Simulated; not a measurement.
Results of r²SCAN (plane waves, PAW) for rock-salt EuO.

Numerical settings: plane-wave cutoff 560 eV, 12×12×12 k mesh, Fermi–Dirac smearing 0.01 eV, spin-polarised with parallel moments, scalar-relativistic PAW data made under PBE.

A third-order Birch–Murnaghan fit to the energies gives V0 = 16.074 Å³/atom, B0 = 104 GPa, B′ = 4.7.

| V (Å³/atom) | P (GPa) |
|---|---|
| 15.117 | … |
| 15.438 | 4.62 |
| 15.760 | 2.09 |
| 16.081 | -0.01 |
| 16.403 | … |
| 16.725 | -3.76 |
| 17.046 | -5.37 |

Question: Estimate the withheld pressures from this fit; the answers are the runs' own values.

Answer: 
- 15.117, P (GPa): 7.42
- 16.403, P (GPa): -1.99

The formula P = (3/2) B0 (x^(7/3) − x^(5/3)) [1 + (3/4)(B′ − 4)(x^(2/3) − 1)] with x = V0/V meets the computed pressures within 0.06 GPa when these rounded values are put in.

Measured, for comparison: bulk modulus 118 GPa (room temperature, no zero-point or thermal correction, sources range from 92.0 to 118; as tabulated in arXiv:1003.2039); equilibrium volume per atom 16.85 Å³/atom (10 K, no zero-point or thermal correction; as tabulated in Steeneken (2012), arXiv:1203.6771). Computed less measured: bulk modulus -12 % (inside the range of the sources held), equilibrium volume per atom -4.6 %.

Note: the 4f shell is treated without U or exact exchange, so its levels and filling can be wrong; this level leaves the solid without a gap, although one is measured.

Spin–orbit coupling is not included.

The computed numbers hold no vibrational or temperature effects.

Computing time: very roughly 4 core-minutes.

The program is a first-principles code.
